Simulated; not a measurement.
# AlP₂H (triplet): PBE, r2SCAN, PBE0, B3LYP, r2SCANh over vertical spin and charge gaps and displaced geometries, cc-pVDZ, part 2 of 3

Gaussian basis; cc-pVDZ, all electrons in the functionals.

### 15 r2SCAN, displaced geometry v2

Input file in.yaml:

```yaml
crystal:
  periodic: [false, false, false]
  atoms:
    - {symbol: P, position_ang: [0.064575, -0.280497, 2.723921]}
    - {symbol: Al, position_ang: [-0.100321, -0.316574, 0.494523]}
    - {symbol: P, position_ang: [-0.023677, -0.387585, -1.703989]}
    - {symbol: H, position_ang: [0.059423, 0.984656, -1.514455]}
basis:
  gaussian: {orbitals: cc-pVDZ}
magnetization: {spin_polarized: true, initial_magnetization: 2}
hamiltonian: {xc: {name: r2SCAN}}
output: {forces: true}
```

Started as:

```bash
$ dft run in.yaml --threads 1 --pin off --events-out ev --progress --plain --max-ram 2393MiB
```

The program printed:

```text
Functional definition: r2SCAN
  name "r2SCAN"
  cite "Furness, Kaplan, Ning, Perdew & Sun, J. Phys. Chem. Lett. 11, 8208 (2020) doi:10.1021/acs.jpclett.0c02405"
  cite "Furness, Kaplan, Ning, Perdew & Sun, J. Phys. Chem. Lett. 11, 9248 (2020) doi:10.1021/acs.jpclett.0c03077"
  parent r2scan
  parameter k0 = 0.174
  parameter k1 = 0.065
  parameter a1 = 4.9479
  exchange = r2scan_x(k0 = k0, k1 = k1, a1 = a1)
  correlation = r2scan_c
612 factors; integrals over basis functions are off by at most 7.8e-4 eV
mean field evaluation 1: about -25184.3440 eV, gradient 1.5e1 eV
mean field evaluation 2: about -25151.6545 eV, gradient 5.3e1 eV
mean field evaluation 4: about -25185.2532 eV, gradient 1.1e1 eV
mean field evaluation 8: about -25186.6083 eV, gradient 2.9e-1 eV
mean field evaluation 16: about -25186.6100 eV, gradient 6.9e-4 eV
mean field evaluation 32: about -25186.0766 eV, gradient 5.0e0 eV
mean field -25186.60996868 eV, -925.5908442515 hartree, gradient 2.6e-5 eV, S^2 2.049725; 6 other end points of the search recorded, 0 dependent functions left out
the calculation of the forces begins
reference -25186.60998038 eV, -925.5908446816 hartree; 23, 21 occupied and 36, 38 virtual orbitals, 612 factors
Total energy: -25186.60998038 eV, -925.5908446816 hartree
Atom 0 at     0.064575    -0.280497     2.723921 Å, force    -0.024795     0.021204     0.207193 eV/Å
Atom 1 at    -0.100321    -0.316574     0.494523 Å, force     0.049898    -0.110226     0.083250 eV/Å
Atom 2 at    -0.023677    -0.387585    -1.703989 Å, force    -0.119055    -1.348979    -0.360409 eV/Å
Atom 3 at     0.059423     0.984656    -1.514455 Å, force     0.093952     1.438001     0.069965 eV/Å
Dipole moment:    -0.041131     0.094392     0.064488 e Å
```

It took 13 s on 1 thread of Arm Neoverse V1, shared host.

From the report: ⟨S²⟩ of the determinant 2.050 (pure triplet: 2.00).

From charge 0, triplet: +4.6 kJ/mol.

### 16 PBE0, charge 0, triplet

Input file in.yaml:

```yaml
crystal:
  periodic: [false, false, false]
  atoms:
    - {symbol: P, position_ang: [0.000007, -0.304246, 2.733079]}
    - {symbol: Al, position_ang: [-0.000015, -0.348696, 0.492088]}
    - {symbol: P, position_ang: [0.000008, -0.387284, -1.698244]}
    - {symbol: H, position_ang: [0.000000, 1.040227, -1.526924]}
basis:
  gaussian: {orbitals: cc-pVDZ}
magnetization: {spin_polarized: true, initial_magnetization: 2}
hamiltonian: {xc: {name: PBE0}}
output: {forces: true, orbitals: {seedname: orbitals}}
```

Launched as before.

The program printed:

```text
Functional definition: PBE0
  name "PBE0"
  cite "Adamo & Barone, J. Chem. Phys. 110, 6158 (1999) doi:10.1063/1.478522"
  cite "Perdew, Burke & Ernzerhof, Phys. Rev. Lett. 77, 3865 (1996) doi:10.1103/PhysRevLett.77.3865"
  parent pbe
  parameter a = 0.25
  parameter kappa = 0.804
  parameter beta = 0.06672455060314922
  exchange = (1 - a)*pbe_x(kappa = kappa, mu = beta*pi^2/3) + a*exact_x
  correlation = pbe_c(beta = beta)
612 factors; integrals over basis functions are off by at most 9.8e-4 eV
mean field evaluation 1: about -25176.9559 eV, gradient 1.3e1 eV
mean field evaluation 2: about -25168.9885 eV, gradient 3.1e1 eV
mean field evaluation 4: about -25178.4760 eV, gradient 2.9e0 eV
mean field evaluation 8: about -25178.6458 eV, gradient 1.3e-1 eV
mean field evaluation 16: about -25178.6467 eV, gradient 2.8e-3 eV
mean field evaluation 32: about -25178.1489 eV, gradient 4.5e0 eV
mean field -25178.64670505 eV, -925.2981997110 hartree, gradient 1.8e-5 eV, S^2 2.053340; 4 other end points of the search recorded, 0 dependent functions left out
the calculation of the forces begins
reference -25178.64673042 eV, -925.2982006433 hartree; 23, 21 occupied and 36, 38 virtual orbitals, 612 factors
Total energy: -25178.64673042 eV, -925.2982006433 hartree
Atom 0 at     0.000007    -0.304246     2.733079 Å, force    -0.000006     0.007480     0.212045 eV/Å
Atom 1 at    -0.000015    -0.348696     0.492088 Å, force     0.000011    -0.027327     0.032375 eV/Å
Atom 2 at     0.000008    -0.387284    -1.698244 Å, force    -0.000005    -0.251752    -0.245099 eV/Å
Atom 3 at     0.000000     1.040227    -1.526924 Å, force    -0.000001     0.271599     0.000679 eV/Å
Dipole moment:    -0.000009     0.073352     0.151763 e Å
```

Run time: 5.5 s. Hardware: 1 thread of Arm Neoverse V1, shared host.

From the report: ⟨S²⟩ of the determinant 2.053 (pure triplet: 2.00).

### 17 PBE0, charge 0, singlet

Edit in.yaml of step 16 so:

```diff
@@ -9,4 +9,4 @@
   gaussian: {orbitals: cc-pVDZ}
-magnetization: {spin_polarized: true, initial_magnetization: 2}
+magnetization: {spin_polarized: true, initial_magnetization: 0}
 hamiltonian: {xc: {name: PBE0}}
-output: {forces: true, orbitals: {seedname: orbitals}}
+output: {orbitals: {seedname: orbitals}}
```

The command is unchanged.

The program printed, cut to the lines that bear on the results:

```text
Functional definition: PBE0
  name "PBE0"
  cite "Adamo & Barone, J. Chem. Phys. 110, 6158 (1999) doi:10.1063/1.478522"
  cite "Perdew, Burke & Ernzerhof, Phys. Rev. Lett. 77, 3865 (1996) doi:10.1103/PhysRevLett.77.3865"
  parent pbe
[...]
612 factors; integrals over basis functions are off by at most 9.8e-4 eV
[...]
mean field -25178.44386464 eV, -925.2907454634 hartree, gradient 7.2e-6 eV, S^2 1.045304; 12 other end points of the search recorded, 0 dependent functions left out
reference -25178.44389024 eV, -925.2907464042 hartree; 22, 22 occupied and 37, 37 virtual orbitals, 612 factors
Total energy: -25178.44389024 eV, -925.2907464042 hartree
```

Wall time 22 s (1 thread of Arm Neoverse V1, shared host).

From the report: ⟨S²⟩ of the determinant 1.045 (pure singlet: 0.00). The determinant is far from a pure spin state, so its energy mixes those of several spin states (harmless only where they are near-degenerate, as at dissociation).

From charge 0, triplet: +19.6 kJ/mol.

### 18 PBE0, charge 0, quintet

Edit in.yaml of step 17 so:

```diff
@@ -9,4 +9,4 @@
   gaussian: {orbitals: cc-pVDZ}
-magnetization: {spin_polarized: true, initial_magnetization: 0}
+magnetization: {spin_polarized: true, initial_magnetization: 4}
 hamiltonian: {xc: {name: PBE0}}
-output: {orbitals: {seedname: orbitals}}
+output: {forces: true, orbitals: {seedname: orbitals}}
```

Launched as before.

The program printed:

```text
Functional definition: PBE0
  name "PBE0"
  cite "Adamo & Barone, J. Chem. Phys. 110, 6158 (1999) doi:10.1063/1.478522"
  cite "Perdew, Burke & Ernzerhof, Phys. Rev. Lett. 77, 3865 (1996) doi:10.1103/PhysRevLett.77.3865"
  parent pbe
  parameter a = 0.25
  parameter kappa = 0.804
  parameter beta = 0.06672455060314922
  exchange = (1 - a)*pbe_x(kappa = kappa, mu = beta*pi^2/3) + a*exact_x
  correlation = pbe_c(beta = beta)
612 factors; integrals over basis functions are off by at most 9.8e-4 eV
mean field evaluation 1: about -25175.2000 eV, gradient 8.1e0 eV
mean field evaluation 2: about -25175.5562 eV, gradient 5.3e0 eV
mean field evaluation 4: about -25175.7531 eV, gradient 9.7e-1 eV
mean field evaluation 8: about -25175.8403 eV, gradient 1.8e-1 eV
mean field evaluation 16: about -25175.8768 eV, gradient 6.7e-2 eV
mean field evaluation 32: about -25175.6483 eV, gradient 2.2e0 eV
mean field evaluation 64: about -25175.5941 eV, gradient 1.5e-2 eV
mean field -25175.87697902 eV, -925.1964141565 hartree, gradient 1.1e-6 eV, S^2 6.010070; 8 other end points of the search recorded, 0 dependent functions left out
the calculation of the forces begins
reference -25175.87700684 eV, -925.1964151789 hartree; 24, 20 occupied and 35, 39 virtual orbitals, 612 factors
Total energy: -25175.87700684 eV, -925.1964151789 hartree
Atom 0 at     0.000007    -0.304246     2.733079 Å, force     0.000280    -0.859736     2.543041 eV/Å
Atom 1 at    -0.000015    -0.348696     0.492088 Å, force    -0.000571     1.913034     0.534358 eV/Å
Atom 2 at     0.000008    -0.387284    -1.698244 Å, force     0.000322    -0.950502    -3.169176 eV/Å
Atom 3 at     0.000000     1.040227    -1.526924 Å, force    -0.000031    -0.102796     0.091777 eV/Å
Dipole moment:     0.000092    -0.247935    -0.002618 e Å
```

Run time: 14 s. Hardware: 1 thread of Arm Neoverse V1, shared host.

From the report: ⟨S²⟩ of the determinant 6.010 (pure quintet: 6.00).

From charge 0, triplet: +267.2 kJ/mol.

The fields below are evaluated on a grid from the run's orbitals.

Frontier orbitals at PBE0/cc-pVDZ (alpha spin), with the share of their density that lies nearest to each atom:

| orbital | energy (eV) | lies on |
| --- | --- | --- |
| HOMO-1 | -7.45 | P1, P3 about 44 % each |
| HOMO | -3.20 | Al2 48 %; P1, P3 about 21 % each; H4 10 % |
| LUMO | -1.53 | Al2 64 %; P1 20 %; P3 9 % |

ELF in a plane through or near 4 of the atoms.

Ten even steps from ' ' (0.00) to '@' (1.00):
```
                                                        
                                                        
                                ..::------::..          
                            ....::==++****++--          
        ........::::::....--==++++##%%@@@@%%##::        
      ::------::--==++::::==########%%@@@@@@%%==        
  ..--++******++**####::  --%%%%##..::**@@@@%%**..      
  ::==##%%%%##**##%%**  ....**@@++++++::@@@@%%**..      
  --**%%@@##====%%@@==--##++::%%--****::%%%%%%++..      
  ++##@@@@::--++==%%==++####..##++::::==##**++::        
..++##@@@@::####--%%++..**==::++**####%%**==--..        
  ==**%%@@++::--++##++::..::==::**@@@@@@##::..          
  --++%%@@%%**++##**--==**##++::**@@@@@@%%::            
  ::==**%%%%%%%%**==..==##%%++..++@@@@@@%%::            
    ..==**####**--..  --##%%==  ..##@@@@##..            
      ::--==++==..    ::**%%==    --**##==              
          ......      ..==**--                          
                      ..::==::                          
                                                        
                                                        
```
The map spans 10.7 Å across and 6.8 Å up, centred on the molecule. Atoms in the plane (x, y in Å): P1 (-2.7, -0.1), Al2 (-0.5, 0.3), P3 (1.6, 0.7), H4 (1.7, -0.8).

log10 of the density (e/Å³) in the same plane.

Ten even steps from '0' (-4.0) to '9' (1.7):
```
0000000000001111111110000000
0000000011111112222221100000
0000111222222233333332210000
0001222222333334444443321000
0112333333444445555554321000
0123344444444555666654432000
1234455555555566677665432100
1334556666566666799765432100
2345566666678866799765432100
2345678976689866677665432100
2345679976678766667654432000
2345667866656555677654321000
2334566666555555567654321000
1334556655555555566543210000
1233445544444444445432210000
0123344443344433344332100000
0012233332333333222211000000
0001122222222222221110000000
0000011111112211110000000000
0000000000111111000000000000
```
The map spans 10.7 Å across and 6.8 Å up, centred on the molecule. Atoms in the plane (x, y in Å): P1 (-2.7, -0.1), Al2 (-0.5, 0.3), P3 (1.6, 0.7), H4 (1.7, -0.8).

On the surface of density 0.002 e/bohr³ the electrostatic potential runs from -0.75 V near P3 to 2.60 V near Al2.

The spin density lies nearest to P1 50 %; P3 24 %; Al2 21 %.

### 19 PBE0, charge 1, doublet

Edit in.yaml of step 18 so:

```diff
@@ -9,3 +9,4 @@
   gaussian: {orbitals: cc-pVDZ}
-magnetization: {spin_polarized: true, initial_magnetization: 4}
+total_charge: 1
+magnetization: {spin_polarized: true, initial_magnetization: 1}
 hamiltonian: {xc: {name: PBE0}}
```

Launched as before.

The program printed:

```text
Functional definition: PBE0
  name "PBE0"
  cite "Adamo & Barone, J. Chem. Phys. 110, 6158 (1999) doi:10.1063/1.478522"
  cite "Perdew, Burke & Ernzerhof, Phys. Rev. Lett. 77, 3865 (1996) doi:10.1103/PhysRevLett.77.3865"
  parent pbe
  parameter a = 0.25
  parameter kappa = 0.804
  parameter beta = 0.06672455060314922
  exchange = (1 - a)*pbe_x(kappa = kappa, mu = beta*pi^2/3) + a*exact_x
  correlation = pbe_c(beta = beta)
612 factors; integrals over basis functions are off by at most 9.8e-4 eV
mean field evaluation 1: about -25162.7474 eV, gradient 2.4e1 eV
mean field evaluation 2: about -25091.7692 eV, gradient 7.7e1 eV
mean field evaluation 4: about -25168.9866 eV, gradient 9.0e0 eV
mean field evaluation 8: about -25170.7694 eV, gradient 6.5e-1 eV
mean field evaluation 16: about -25170.8622 eV, gradient 1.3e-2 eV
mean field evaluation 32: about -25170.8620 eV, gradient 1.1e-1 eV
mean field evaluation 64: about -25170.5365 eV, gradient 4.8e-5 eV
mean field -25170.86219463 eV, -925.0121242294 hartree, gradient 8.4e-5 eV, S^2 1.713705; 5 other end points of the search recorded, 0 dependent functions left out
the calculation of the forces begins
reference -25170.86222088 eV, -925.0121251942 hartree; 22, 21 occupied and 37, 38 virtual orbitals, 612 factors
Total energy: -25170.86222088 eV, -925.0121251942 hartree
Atom 0 at     0.000007    -0.304246     2.733079 Å, force     0.000001     0.016076     0.876214 eV/Å
Atom 1 at    -0.000015    -0.348696     0.492088 Å, force    -0.000009    -0.059123     0.618861 eV/Å
Atom 2 at     0.000008    -0.387284    -1.698244 Å, force     0.000008    -0.240212    -1.420547 eV/Å
Atom 3 at     0.000000     1.040227    -1.526924 Å, force    -0.000000     0.283259    -0.074528 eV/Å
Dipole moment:    -0.000013     0.089102     0.009901 e Å
```

Run time: 14 s. Hardware: 1 thread of Arm Neoverse V1, shared host.

From the report: ⟨S²⟩ of the determinant 1.714 (pure doublet: 0.75). The determinant is far from a pure spin state, so its energy mixes those of several spin states (harmless only where they are near-degenerate, as at dissociation).

From charge 0, triplet: +751.1 kJ/mol.

### 20 PBE0, charge 1, quartet

Edit in.yaml of step 19 so:

```diff
@@ -10,4 +10,4 @@
 total_charge: 1
-magnetization: {spin_polarized: true, initial_magnetization: 1}
+magnetization: {spin_polarized: true, initial_magnetization: 3}
 hamiltonian: {xc: {name: PBE0}}
-output: {forces: true, orbitals: {seedname: orbitals}}
+output: {orbitals: {seedname: orbitals}}
```

The command is unchanged.

The program printed, cut to the lines that bear on the results:

```text
Functional definition: PBE0
  name "PBE0"
  cite "Adamo & Barone, J. Chem. Phys. 110, 6158 (1999) doi:10.1063/1.478522"
  cite "Perdew, Burke & Ernzerhof, Phys. Rev. Lett. 77, 3865 (1996) doi:10.1103/PhysRevLett.77.3865"
  parent pbe
[...]
612 factors; integrals over basis functions are off by at most 9.8e-4 eV
[...]
mean field -25170.80400903 eV, -925.0099859480 hartree, gradient 7.4e-5 eV, S^2 3.759421; 2 other end points of the search recorded, 0 dependent functions left out
reference -25170.80403648 eV, -925.0099869567 hartree; 23, 20 occupied and 36, 39 virtual orbitals, 612 factors
Total energy: -25170.80403648 eV, -925.0099869567 hartree
```

It took 3.3 s on 1 thread of Arm Neoverse V1, shared host.

From the report: ⟨S²⟩ of the determinant 3.759 (pure quartet: 3.75).

From charge 0, triplet: +756.7 kJ/mol.

### 21 PBE0, displaced geometry v1

Input file in.yaml:

```yaml
crystal:
  periodic: [false, false, false]
  atoms:
    - {symbol: P, position_ang: [0.002344, -0.306091, 2.755300]}
    - {symbol: Al, position_ang: [0.001489, -0.366683, 0.503156]}
    - {symbol: P, position_ang: [0.049476, -0.345961, -1.729789]}
    - {symbol: H, position_ang: [-0.053309, 1.018735, -1.528667]}
basis:
  gaussian: {orbitals: cc-pVDZ}
magnetization: {spin_polarized: true, initial_magnetization: 2}
hamiltonian: {xc: {name: PBE0}}
output: {orbitals: {seedname: orbitals}}
```

Same command.

The program printed, cut to the lines that bear on the results:

```text
Functional definition: PBE0
  name "PBE0"
  cite "Adamo & Barone, J. Chem. Phys. 110, 6158 (1999) doi:10.1063/1.478522"
  cite "Perdew, Burke & Ernzerhof, Phys. Rev. Lett. 77, 3865 (1996) doi:10.1103/PhysRevLett.77.3865"
  parent pbe
[...]
612 factors; integrals over basis functions are off by at most 7.6e-4 eV
[...]
mean field -25178.59853993 eV, -925.2964296755 hartree, gradient 2.1e-5 eV, S^2 2.059875; 4 other end points of the search recorded, 0 dependent functions left out
reference -25178.59856533 eV, -925.2964306088 hartree; 23, 21 occupied and 36, 38 virtual orbitals, 612 factors
Total energy: -25178.59856533 eV, -925.2964306088 hartree
```

It took 5.5 s on 1 thread of Arm Neoverse V1, shared host.

From the report: ⟨S²⟩ of the determinant 2.060 (pure triplet: 2.00).

From charge 0, triplet: +4.6 kJ/mol.

### 22 PBE0, displaced geometry v2

Input file in.yaml:

```yaml
crystal:
  periodic: [false, false, false]
  atoms:
    - {symbol: P, position_ang: [0.064575, -0.280497, 2.723921]}
    - {symbol: Al, position_ang: [-0.100321, -0.316574, 0.494523]}
    - {symbol: P, position_ang: [-0.023677, -0.387585, -1.703989]}
    - {symbol: H, position_ang: [0.059423, 0.984656, -1.514455]}
basis:
  gaussian: {orbitals: cc-pVDZ}
magnetization: {spin_polarized: true, initial_magnetization: 2}
hamiltonian: {xc: {name: PBE0}}
output: {forces: true, orbitals: {seedname: orbitals}}
```

Launched as before.

The program printed:

```text
Functional definition: PBE0
  name "PBE0"
  cite "Adamo & Barone, J. Chem. Phys. 110, 6158 (1999) doi:10.1063/1.478522"
  cite "Perdew, Burke & Ernzerhof, Phys. Rev. Lett. 77, 3865 (1996) doi:10.1103/PhysRevLett.77.3865"
  parent pbe
  parameter a = 0.25
  parameter kappa = 0.804
  parameter beta = 0.06672455060314922
  exchange = (1 - a)*pbe_x(kappa = kappa, mu = beta*pi^2/3) + a*exact_x
  correlation = pbe_c(beta = beta)
612 factors; integrals over basis functions are off by at most 7.8e-4 eV
mean field evaluation 1: about -25176.7913 eV, gradient 1.4e1 eV
mean field evaluation 2: about -25167.8005 eV, gradient 3.3e1 eV
mean field evaluation 4: about -25178.4002 eV, gradient 3.2e0 eV
mean field evaluation 8: about -25178.5951 eV, gradient 1.5e-1 eV
mean field evaluation 16: about -25178.5963 eV, gradient 3.2e-3 eV
mean field evaluation 32: about -25178.5963 eV, gradient 1.3e-5 eV
mean field -25178.59630675 eV, -925.2963476074 hartree, gradient 1.3e-5 eV, S^2 2.055568; 4 other end points of the search recorded, 0 dependent functions left out
the calculation of the forces begins
reference -25178.59633207 eV, -925.2963485380 hartree; 23, 21 occupied and 36, 38 virtual orbitals, 612 factors
Total energy: -25178.59633207 eV, -925.2963485380 hartree
Atom 0 at     0.064575    -0.280497     2.723921 Å, force    -0.022071     0.025354     0.255751 eV/Å
Atom 1 at    -0.100321    -0.316574     0.494523 Å, force     0.053254    -0.129123    -0.127374 eV/Å
Atom 2 at    -0.023677    -0.387585    -1.703989 Å, force    -0.127186    -1.352651    -0.191110 eV/Å
Atom 3 at     0.059423     0.984656    -1.514455 Å, force     0.096003     1.456420     0.062734 eV/Å
Dipole moment:    -0.038215     0.093466     0.133437 e Å
```

Run time: 6 s. Hardware: 1 thread of Arm Neoverse V1, shared host.

From the report: ⟨S²⟩ of the determinant 2.056 (pure triplet: 2.00).

From charge 0, triplet: +4.9 kJ/mol.

### 23 B3LYP, charge 0, triplet

Input file in.yaml:

```yaml
crystal:
  periodic: [false, false, false]
  atoms:
    - {symbol: P, position_ang: [0.000007, -0.304246, 2.733079]}
    - {symbol: Al, position_ang: [-0.000015, -0.348696, 0.492088]}
    - {symbol: P, position_ang: [0.000008, -0.387284, -1.698244]}
    - {symbol: H, position_ang: [0.000000, 1.040227, -1.526924]}
basis:
  gaussian: {orbitals: cc-pVDZ}
magnetization: {spin_polarized: true, initial_magnetization: 2}
hamiltonian: {xc: {name: B3LYP}}
```

Launched as before.

The program printed, cut to the lines that bear on the results:

```text
Functional definition: B3LYP
  name "B3LYP"
  cite "Stephens, Devlin, Chabalowski & Frisch, J. Phys. Chem. 98, 11623 (1994) doi:10.1021/j100096a001"
  cite "Becke, Phys. Rev. A 38, 3098 (1988) doi:10.1103/PhysRevA.38.3098"
  cite "Lee, Yang & Parr, Phys. Rev. B 37, 785 (1988) doi:10.1103/PhysRevB.37.785"
  cite "Vosko, Wilk & Nusair, Can. J. Phys. 58, 1200 (1980) doi:10.1139/p80-159"
[...]
612 factors; integrals over basis functions are off by at most 9.8e-4 eV
[...]
mean field -25190.21475793 eV, -925.7233178132 hartree, gradient 1.8e-5 eV, S^2 2.037608; 5 other end points of the search recorded, 0 dependent functions left out
reference -25190.21498505 eV, -925.7233261595 hartree; 23, 21 occupied and 36, 38 virtual orbitals, 612 factors
Total energy: -25190.21498505 eV, -925.7233261595 hartree
```

Wall time 5.5 s (1 thread of Arm Neoverse V1, shared host).

From the report: ⟨S²⟩ of the determinant 2.038 (pure triplet: 2.00).

### 24 B3LYP, charge 0, singlet

Edit in.yaml of step 23 so:

```diff
@@ -9,3 +9,3 @@
   gaussian: {orbitals: cc-pVDZ}
-magnetization: {spin_polarized: true, initial_magnetization: 2}
+magnetization: {spin_polarized: true, initial_magnetization: 0}
 hamiltonian: {xc: {name: B3LYP}}
```

The command is unchanged.

The program printed, cut to the lines that bear on the results:

```text
Functional definition: B3LYP
  name "B3LYP"
  cite "Stephens, Devlin, Chabalowski & Frisch, J. Phys. Chem. 98, 11623 (1994) doi:10.1021/j100096a001"
  cite "Becke, Phys. Rev. A 38, 3098 (1988) doi:10.1103/PhysRevA.38.3098"
  cite "Lee, Yang & Parr, Phys. Rev. B 37, 785 (1988) doi:10.1103/PhysRevB.37.785"
  cite "Vosko, Wilk & Nusair, Can. J. Phys. 58, 1200 (1980) doi:10.1139/p80-159"
[...]
612 factors; integrals over basis functions are off by at most 9.8e-4 eV
[...]
mean field -25190.04541703 eV, -925.7170946497 hartree, gradient 7.2e-6 eV, S^2 1.029957; 11 other end points of the search recorded, 0 dependent functions left out
reference -25190.04564399 eV, -925.7171029906 hartree; 22, 22 occupied and 37, 37 virtual orbitals, 612 factors
Total energy: -25190.04564399 eV, -925.7171029906 hartree
```

Wall time 19 s (1 thread of Arm Neoverse V1, shared host).

From the report: ⟨S²⟩ of the determinant 1.030 (pure singlet: 0.00). The determinant is far from a pure spin state, so its energy mixes those of several spin states (harmless only where they are near-degenerate, as at dissociation).

From charge 0, triplet: +16.3 kJ/mol.

[end of part 2 of 3]
